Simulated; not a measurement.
# C₆H₁₂: single points with varied inputs, part 2 of 2

Gaussian basis; the settings change from run to run. The steps go on from the part before.

### 6 PBE/def2-mTZVP

This run has charge +1, multiplicity 2, finite nuclei, relativity set to scalar.

in.yaml reads:

```yaml
crystal:
  periodic: [false, false, false]
  atoms:
    - {symbol: C, position_ang: [1.144300, -1.346938, 1.457553]}
    - {symbol: C, position_ang: [1.092808, -0.301105, 0.645239]}
    - {symbol: C, position_ang: [-0.085026, 0.175066, -0.160407]}
    - {symbol: C, position_ang: [0.313041, 0.164260, -1.639291]}
    - {symbol: C, position_ang: [-0.400510, 1.613626, 0.259762]}
    - {symbol: C, position_ang: [-1.317490, -0.695441, 0.040866]}
    - {symbol: H, position_ang: [2.055062, -1.596084, 1.989654]}
    - {symbol: H, position_ang: [0.289934, -1.993041, 1.625344]}
    - {symbol: H, position_ang: [1.990024, 0.305954, 0.523112]}
    - {symbol: H, position_ang: [1.199234, 0.780763, -1.812705]}
    - {symbol: H, position_ang: [-0.498100, 0.560062, -2.256992]}
    - {symbol: H, position_ang: [0.536977, -0.850665, -1.976074]}
    - {symbol: H, position_ang: [0.469969, 2.261927, 0.127561]}
    - {symbol: H, position_ang: [-1.216595, 2.018904, -0.345150]}
    - {symbol: H, position_ang: [-0.697526, 1.657689, 1.310233]}
    - {symbol: H, position_ang: [-2.147582, -0.315389, -0.559946]}
    - {symbol: H, position_ang: [-1.635976, -0.700027, 1.086247]}
    - {symbol: H, position_ang: [-1.130148, -1.728263, -0.263203]}
basis:
  gaussian: {orbitals: def2-mTZVP, nuclear_model: gaussian}
total_charge: 1
magnetization: {spin_polarized: true, initial_magnetization: 1}
hamiltonian: {xc: {name: PBE}, pseudopotentials: {relativity: scalar}}
```

Started as:

```
$ dft run in.yaml --threads 2 --pin off --events-out ev --progress --plain --max-ram 22528MiB --backend cpu
```

Log:

```text
Functional definition: PBE
  name "PBE"
  cite "Perdew, Burke & Ernzerhof, Phys. Rev. Lett. 77, 3865 (1996) doi:10.1103/PhysRevLett.77.3865"
  parent pbe
  parameter kappa = 0.804
  parameter beta = 0.06672455060314922
  exchange = pbe_x(kappa = kappa, mu = beta*pi^2/3)
  correlation = pbe_c(beta = beta)
1632 factors; their error is unknown
mean field evaluation 1: about -6374.4107 eV, gradient 7.7e1 eV
mean field evaluation 2: about -6276.4060 eV, gradient 1.5e2 eV
mean field evaluation 4: about -6400.1701 eV, gradient 2.3e1 eV
mean field evaluation 8: about -6403.0741 eV, gradient 5.1e-1 eV
mean field evaluation 16: about -6402.9644 eV, gradient 2.6e-3 eV
mean field evaluation 32: about -6399.3259 eV, gradient 1.5e1 eV
mean field -6402.96440991 eV, -235.3046019792 hartree, gradient 1.1e-5 eV, S^2 0.751868; 6 other end points of the search recorded, 0 dependent functions left out
reference -6402.96445600 eV, -235.3046036727 hartree; 24, 23 occupied and 126, 127 virtual orbitals, 1632 factors
Total energy: -6402.96445600 eV, -235.3046036727 hartree
Relativity: scalar
```

Run time: 8 s. Hardware: 2 threads of AMD EPYC 7R13, shared host.

⟨S²⟩ 0.752.

### 7 PBE/def2-mTZVPP

Set apart from the defaults: D4 dispersion, the search for lower states set to light.

Changes to in.yaml since step 6:

```diff
@@ -22,5 +22,4 @@
 basis:
-  gaussian: {orbitals: def2-mTZVP, nuclear_model: gaussian}
-total_charge: 1
-magnetization: {spin_polarized: true, initial_magnetization: 1}
-hamiltonian: {xc: {name: PBE}, pseudopotentials: {relativity: scalar}}
+  gaussian: {orbitals: def2-mTZVPP}
+hamiltonian: {xc: {name: PBE}, dispersion: d4}
+scf: {lower_state_search: light}
```

Launched as before.

Log:

```text
Functional definition: PBE
  name "PBE"
  cite "Perdew, Burke & Ernzerhof, Phys. Rev. Lett. 77, 3865 (1996) doi:10.1103/PhysRevLett.77.3865"
  parent pbe
  parameter kappa = 0.804
  parameter beta = 0.06672455060314922
  exchange = pbe_x(kappa = kappa, mu = beta*pi^2/3)
  correlation = pbe_c(beta = beta)
1800 factors; their error is unknown
mean field evaluation 1: about -6388.9495 eV, gradient 9.4e1 eV
mean field evaluation 2: about -6346.9390 eV, gradient 1.5e2 eV
mean field evaluation 4: about -6409.4181 eV, gradient 2.0e1 eV
mean field evaluation 8: about -6410.3788 eV, gradient 1.9e-1 eV
mean field evaluation 16: about -6410.3355 eV, gradient 1.2e-4 eV
mean field -6410.33548122 eV, -235.5754838535 hartree, gradient 4.0e-5 eV, S^2 0.000000; 0 other end points of the search recorded, 0 dependent functions left out
reference -6410.33552323 eV, -235.5754853974 hartree; 24, 24 occupied and 150, 150 virtual orbitals, 1800 factors
Total energy: -6410.73454643 eV, -235.5901492294 hartree
```

Wall time 2.4 s (2 threads of AMD EPYC 7R13, shared host).

### 8 r2SCAN50/aug-cc-pVDZ

Set apart from the defaults: coordinates scaled by 1.25, finite nuclei.

in.yaml reads:

```yaml
crystal:
  periodic: [false, false, false]
  atoms:
    - {symbol: C, position_ang: [1.430375, -1.683673, 1.821941]}
    - {symbol: C, position_ang: [1.366010, -0.376382, 0.806549]}
    - {symbol: C, position_ang: [-0.106282, 0.218832, -0.200509]}
    - {symbol: C, position_ang: [0.391301, 0.205325, -2.049114]}
    - {symbol: C, position_ang: [-0.500637, 2.017032, 0.324702]}
    - {symbol: C, position_ang: [-1.646862, -0.869301, 0.051082]}
    - {symbol: H, position_ang: [2.568828, -1.995105, 2.487068]}
    - {symbol: H, position_ang: [0.362417, -2.491301, 2.031680]}
    - {symbol: H, position_ang: [2.487530, 0.382443, 0.653890]}
    - {symbol: H, position_ang: [1.499043, 0.975953, -2.265881]}
    - {symbol: H, position_ang: [-0.622625, 0.700078, -2.821240]}
    - {symbol: H, position_ang: [0.671221, -1.063331, -2.470093]}
    - {symbol: H, position_ang: [0.587461, 2.827409, 0.159451]}
    - {symbol: H, position_ang: [-1.520744, 2.523631, -0.431438]}
    - {symbol: H, position_ang: [-0.871907, 2.072112, 1.637792]}
    - {symbol: H, position_ang: [-2.684478, -0.394236, -0.699933]}
    - {symbol: H, position_ang: [-2.044970, -0.875034, 1.357809]}
    - {symbol: H, position_ang: [-1.412685, -2.160329, -0.329004]}
basis:
  gaussian: {orbitals: aug-cc-pVDZ, nuclear_model: gaussian}
hamiltonian: {xc: {name: r2SCAN50}}
output: {forces: true}
```

Launched as before.

Log, cut to the lines that bear on the results:

```text
Functional definition: r2SCAN50
  name "r2SCAN50"
  cite "Bursch, Neugebauer, Ehlert & Grimme, J. Chem. Phys. 156, 134105 (2022) doi:10.1063/5.0086040"
  cite "Furness, Kaplan, Ning, Perdew & Sun, J. Phys. Chem. Lett. 11, 8208 (2020) doi:10.1021/acs.jpclett.0c02405"
  cite "Furness, Kaplan, Ning, Perdew & Sun, J. Phys. Chem. Lett. 11, 9248 (2020) doi:10.1021/acs.jpclett.0c03077"
  parent r2scan
[...]
2449 factors; integrals over basis functions are off by at most 1.1e-3 eV
[...]
mean field -6395.14118490 eV, -235.0171037627 hartree, gradient 7.4e-5 eV, S^2 0.000000; 0 other end points of the search recorded, 0 dependent functions left out
[...]
reference -6395.14120639 eV, -235.0171045524 hartree; 24, 24 occupied and 222, 222 virtual orbitals, 2449 factors
Total energy: -6395.14120639 eV, -235.0171045524 hartree
[...]
Atom 8 at     2.487530     0.382443     0.653890 Å, force    -4.074536    -2.820872     0.603053 eV/Å
Atom 9 at     1.499043     0.975953    -2.265881 Å, force    -3.938962    -2.700714     0.948257 eV/Å
Atom 10 at    -0.622625     0.700078    -2.821240 Å, force     3.504360    -1.727633     2.898193 eV/Å
Atom 11 at     0.671221    -1.063331    -2.470093 Å, force    -1.036105     4.476472     1.681226 eV/Å
Atom 12 at     0.587461     2.827409     0.159451 Å, force    -3.778609    -3.025704     0.524160 eV/Å
Atom 13 at    -1.520744     2.523631    -0.431438 Å, force     3.620204    -1.960185     2.592141 eV/Å
Atom 14 at    -0.871907     2.072112     1.637792 Å, force     1.354969    -0.384047    -4.685585 eV/Å
Atom 15 at    -2.684478    -0.394236    -0.699933 Å, force     3.815464    -1.549507     2.611099 eV/Å
Atom 16 at    -2.044970    -0.875034     1.357809 Å, force     1.575624     0.139390    -4.620764 eV/Å
Atom 17 at    -1.412685    -2.160329    -0.329004 Å, force    -0.648110     4.659530     1.311519 eV/Å
Dipole moment:    -0.072215     0.044658    -0.061161 e Å
```

It took 15 s on 2 threads of AMD EPYC 7R13, shared host; peak memory 1.1 GiB.

Largest force 5.089 eV/Å, dipole 0.50 D.

### 9 revPBE/6-31G*

Set apart from the defaults: charge +1, multiplicity 2.

in.yaml reads:

```yaml
crystal:
  periodic: [false, false, false]
  atoms:
    - {symbol: C, position_ang: [1.144300, -1.346938, 1.457553]}
    - {symbol: C, position_ang: [1.092808, -0.301105, 0.645239]}
    - {symbol: C, position_ang: [-0.085026, 0.175066, -0.160407]}
    - {symbol: C, position_ang: [0.313041, 0.164260, -1.639291]}
    - {symbol: C, position_ang: [-0.400510, 1.613626, 0.259762]}
    - {symbol: C, position_ang: [-1.317490, -0.695441, 0.040866]}
    - {symbol: H, position_ang: [2.055062, -1.596084, 1.989654]}
    - {symbol: H, position_ang: [0.289934, -1.993041, 1.625344]}
    - {symbol: H, position_ang: [1.990024, 0.305954, 0.523112]}
    - {symbol: H, position_ang: [1.199234, 0.780763, -1.812705]}
    - {symbol: H, position_ang: [-0.498100, 0.560062, -2.256992]}
    - {symbol: H, position_ang: [0.536977, -0.850665, -1.976074]}
    - {symbol: H, position_ang: [0.469969, 2.261927, 0.127561]}
    - {symbol: H, position_ang: [-1.216595, 2.018904, -0.345150]}
    - {symbol: H, position_ang: [-0.697526, 1.657689, 1.310233]}
    - {symbol: H, position_ang: [-2.147582, -0.315389, -0.559946]}
    - {symbol: H, position_ang: [-1.635976, -0.700027, 1.086247]}
    - {symbol: H, position_ang: [-1.130148, -1.728263, -0.263203]}
basis:
  gaussian: {orbitals: "6-31G*"}
total_charge: 1
magnetization: {spin_polarized: true, initial_magnetization: 1}
hamiltonian: {xc: {name: revPBE}}
```

Same command.

Log:

```text
Functional definition: revPBE
  name "revPBE"
  cite "Zhang & Yang, Phys. Rev. Lett. 80, 890 (1998) doi:10.1103/PhysRevLett.80.890"
  cite "Perdew, Burke & Ernzerhof, Phys. Rev. Lett. 77, 3865 (1996) doi:10.1103/PhysRevLett.77.3865"
  parameter kappa = 1.245
  parameter beta = 0.06672455060314922
  exchange = pbe_x(kappa = kappa, mu = beta*pi^2/3)
  correlation = pbe_c(beta = beta)
1530 factors; their error is unknown
mean field evaluation 1: about -6387.4444 eV, gradient 6.1e1 eV
mean field evaluation 2: about -6333.7504 eV, gradient 1.1e2 eV
mean field evaluation 4: about -6406.0493 eV, gradient 8.3e0 eV
mean field evaluation 8: about -6406.3946 eV, gradient 1.8e-1 eV
mean field evaluation 16: about -6406.2828 eV, gradient 4.5e-4 eV
mean field evaluation 32: about -6406.1381 eV, gradient 1.2e0 eV
mean field -6406.28280998 eV, -235.4265509322 hartree, gradient 1.8e-5 eV, S^2 0.751928; 6 other end points of the search recorded, 0 dependent functions left out
reference -6406.28284123 eV, -235.4265520807 hartree; 24, 23 occupied and 90, 91 virtual orbitals, 1530 factors
Total energy: -6406.28284123 eV, -235.4265520807 hartree
```

Wall time 5.5 s (2 threads of AMD EPYC 7R13, shared host).

⟨S²⟩ 0.752.

### 10 wB97M-V/ANO-RCC-VTZP

Set apart from the defaults: charge -1, multiplicity 2, a grid of angular degree 23, high accuracy.

Changes to in.yaml since step 9:

```diff
@@ -22,5 +22,6 @@
 basis:
-  gaussian: {orbitals: "6-31G*"}
-total_charge: 1
+  gaussian: {orbitals: ANO-RCC-VTZP, final_grid: {core_spheres: 8, valence_spheres: 7, degree: 23}}
+total_charge: -1
 magnetization: {spin_polarized: true, initial_magnetization: 1}
-hamiltonian: {xc: {name: revPBE}}
+hamiltonian: {xc: {name: wB97M-V}}
+accuracy: high
```

Started as:

```
$ dft run in.yaml --threads 2 --pin off --events-out ev --progress --plain --max-ram 22528MiB --backend cuda --devices 0, --max-vram 18GiB
```

Log, cut to the lines that bear on the results:

```text
Functional definition: wB97M-V
  name "wB97M-V"
  cite "Mardirossian & Head-Gordon, J. Chem. Phys. 144, 214110 (2016) doi:10.1063/1.4952647"
  cite "Becke, J. Chem. Phys. 107, 8554 (1997) doi:10.1063/1.475007"
  cite "Vydrov & Van Voorhis, J. Chem. Phys. 133, 244103 (2010) doi:10.1063/1.3521275"
  # Of w^i u^j: cxij and so on, Table III.
[...]
  gx(w, u) = 1 - cx + cx01*u + cx10*w
  gss(w, u) = css00 + css04*u^4 + css10*w + css20*w^2 + css43*w^4*u^3
  gos(w, u) = cos00 + cos10*w + (cos20 + cos21*u)*w^2 + (cos60 + cos61*u)*w^6
[...]
      + integral(e_c_pw_mod_opposite_spin*gos(b97_w_opposite, b97_u_opposite)) + vv10(b, c)
6679 factors; integrals over basis functions are off by at most 3.0e-9 eV
851 factors; integrals over basis functions are off by at most 1.7e-9 eV
[...]
mean field -6417.78679817 eV, -235.8493147007 hartree, gradient 5.6e-8 eV, S^2 0.750148; 6 other end points of the search recorded, 0 dependent functions left out
reference -6417.78679793 eV, -235.8493146916 hartree; 25, 24 occupied and 323, 324 virtual orbitals, 6679 factors
Total energy: -6417.78679793 eV, -235.8493146916 hartree
Relativity: scalar
```

It took 67 s on 1 × H100 (card shared with other runs) with 2 threads of AMD EPYC 7R13, shared host; peak host memory 2.2 GiB.

⟨S²⟩ 0.750.

### 11 The runs in one table

| level | charge | multiplicity | geometry | functions | energy (eV) | time |
| --- | --- | --- | --- | --- | --- | --- |
| SVWN5/aug-cc-pVDZ | 0 | 1 | shaken | 246 | -6330.134 | 26 s |
| LC-wPBE/cc-pVTZ | 0 | 3 | shaken | 348 | -6411.047 | 3.8 s |
| wB97X-V/6-31G* | -1 | 2 | shaken | 114 | -6408.552 | 15 s |
| SPW92/6-31G* | 0 | 1 | relaxed | 114 | -6356.125 | 1 s |
| PBE/def2-mTZVP | 1 | 2 | relaxed | 150 | -6402.964 | 8 s |
| PBE/def2-mTZVPP | 0 | 1 | relaxed | 174 | -6410.735 | 2.4 s |
| r2SCAN50/aug-cc-pVDZ | 0 | 1 | scaled | 246 | -6395.141 | 15 s |
| revPBE/6-31G* | 1 | 2 | relaxed | 114 | -6406.283 | 5.5 s |
| wB97M-V/ANO-RCC-VTZP | -1 | 2 | relaxed | 348 | -6417.787 | 67 s |

### 12 What came out

What follows sums up all 2 parts.

| quantity | value |
| --- | --- |
| runs | 9 |
| quickest | SPW92/6-31G*, 1 s |
| slowest | wB97M-V/ANO-RCC-VTZP, 67 s |
| spread of total energies, same state and geometry | 54.6 eV |

What this shows: Run time spans a factor of 66, from SPW92/6-31G* to wB97M-V/ANO-RCC-VTZP. The jobs differ in tasks and options as well as level. Total energies at one charge and spin differ by 55 eV between levels, so only differences within one level mean anything.
